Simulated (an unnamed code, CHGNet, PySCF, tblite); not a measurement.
## Cohesive energy of zinc-blende BP: levels of theory against measurement

Reference value: 5.14 eV/atom (measured, static lattice: zero-point vibration energy added, our sources range from 5.14 to 5.20; as tabulated in Mejia-Rodriguez and Trickey (2018), arXiv:1807.09216).

```csv
level (code),value (eV/atom),cell (Å³/atom),error (eV/atom)
IPEA1-xTB (tblite),9.30,11.58,+4.16
CHGNet 0.3.0,4.72,11.71,-0.42
LDA (unnamed code),6.23,11.32,+1.09
PBE (unnamed code),5.29,11.76,+0.15
PBE-D3(BJ) (unnamed code),5.62,11.45,+0.48
r²SCAN (unnamed code),5.27,11.67,+0.13
r²SCAN+rVV10 (unnamed code),5.42,11.63,+0.28
HSE06 (unnamed code),5.27,11.57,+0.13
r²SCANh (unnamed code),5.24,11.61,+0.10
Hartree–Fock (PySCF),3.49 ± 0.08,11.98,-1.65
MP2 (PySCF),5.78 ± 0.2,11.29,+0.64
CCSD (PySCF),5.21 ± 0.2,11.46,+0.07
```

Leaving aside IPEA1-xTB (doubt noted below), CHGNet 0.3.0 (doubt noted below): Once the reference is moved by up to 0.06 eV/atom (a margin picked here for doubts on the reference and the settings) and values within 0.03 eV/atom count as equal, the nearest by the printed values can be CCSD (+0.07 eV/atom) or r²SCANh (+0.10 eV/atom). CCSD's bar of ± 0.2 eV/atom is wider than the gaps between these levels, so its lead is not settled, and r²SCAN and HSE06 (+0.13 eV/atom each) can be as near as r²SCANh. Of the levels not left aside, Hartree–Fock (-1.65 eV/atom) misses by most.

Free atoms are spin-polarised, in the lowest state found; at levels without +SOC their spin–orbit coupling is left out.  A ± on a computed value is a rough bar: the spread of its extrapolation, a floor set from checks against published values, or a statistical error. IPEA1-xTB: the free atoms are run in the same model without spin. IPEA1-xTB: this parameter set was refitted to ionisation energies, not structures. IPEA1-xTB: the run uses a supercell at the zone centre in place of a k mesh. CHGNet 0.3.0: free atoms can lie outside what these potentials were trained on. Each level is taken at its own relaxed cell. Cutoffs and k meshes differ between the levels. The unnamed code's density-functional and Hartree–Fock values are scalar-relativistic unless marked +SOC, with PAW data made under PBE.

Machine-learned potentials (CHGNet 0.3.0) are trained on DFT data: a solid inside that data is no test of them.

Differences are worked out from the printed values.

The unnamed code is a first-principles code.
